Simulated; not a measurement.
Zinc-blende CuI: properties by level of theory

Reference values: lattice constant a 6.053 ± 0.003 Å (measured, temperature not stated, not corrected to a static lattice, our sources range from 6.044 to 6.054; as tabulated in arXiv:2305.18931); bulk modulus 36.6 GPa (measured, temperature not stated, no zero-point or thermal correction; as tabulated in Gopakumar et al. (2017), arXiv:1612.07068); band gap 3.12 eV (measured, temperature not stated, no zero-point or thermal correction, our sources range from 2.95 to 3.12; as tabulated in Abedi et al. (2022), arXiv:2211.14644).

```json
[
 {"level (code)": "rVV10", "lattice parameter a (Å)": "6.089", "bulk modulus B0 (GPa)": "42.0", "band gap (eV)": "0.88"},
 {"level (code)": "r²SCAN+rVV10", "lattice parameter a (Å)": "5.979", "bulk modulus B0 (GPa)": "47.6", "band gap (eV)": "1.68"},
 {"level (code)": "HSE06", "lattice parameter a (Å)": "6.094", "bulk modulus B0 (GPa)": "36.7", "band gap (eV)": "2.65"}
]
```

Differences from the reference values (errors of the level alone only where the reference is corrected to a static lattice):

```tsv
level	lattice constant a (%)	bulk modulus (%)
rVV10	+0.59	+14.8
r²SCAN+rVV10	-1.22	+30
HSE06	+0.68	+0.3
```

Nearest: lattice constant a, not ranked (reference at room or unstated temperature); bulk modulus, not ranked (reference at room or unstated temperature).

Computed values are for a static lattice. Levels without +SOC have no spin–orbit coupling; where heavier elements are present it shifts gaps, mostly down, and can invert bands.  Band gaps are at the level's own equilibrium cell, but HSE06's is at a measured cell (a = 6.044 Å). Lattice parameters and bulk moduli come from each level's own equation of state. Cutoffs and k meshes differ between the levels. The program's density-functional and Hartree–Fock values are scalar-relativistic unless marked +SOC, with PAW data made under PBE.

The program's density-functional and Hartree–Fock values are scalar-relativistic unless marked +SOC, with PAW data made under PBE.

Differences are worked out from the printed values.

The program is a code for electronic structure.
